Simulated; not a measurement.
With r²SCAN in a plane-wave PAW code, Ta in the bcc (W type) structure (Im-3m) relaxes to a = 3.305 Å.

Electronic character: metallic (no gap). Gap from r²SCAN with spin–orbit coupling: none (metallic).

The bulk modulus is 202 GPa. The relaxed-ion elastic constants in GPa are C11 = 275, C12 = 166, C44 = 74.5. The elastic constants imply a Debye temperature near 254 K.

Measured, for comparison: a (Å) 3.299 [static lattice; 0 K; as given in Daniel Mejia-Rodriguez, S. B. Trickey, Physical review. B. (2018), arXiv:1807.09216] against 3.305; B₀ (GPa) 198 [static lattice; 0 K; as given in H. Levämäki, M. P. J. Punkkinen, K. Kokko et al., Physical Review B (2014), arXiv:1402.3671] against 202; C11 (GPa) 266 [0 K or low temperature; 0 K; as given in Rui Wang, Xiaoxiao Ma, Linfeng Zhang et al., Physical Review Materials (2022), arXiv:2209.12322] against 275. The calculation is for a static lattice.

The r²SCAN relaxation kept the symmetry of its start. The run is not spin-polarised. As this level gives no gap, shear constants depend on the k-mesh and smearing (Fermi–Dirac, 0.1 eV here). Scalar-relativistic: spin–orbit coupling is off unless named, which matters more the heavier the elements.

Potentials: the later of the program's two PAW sets.
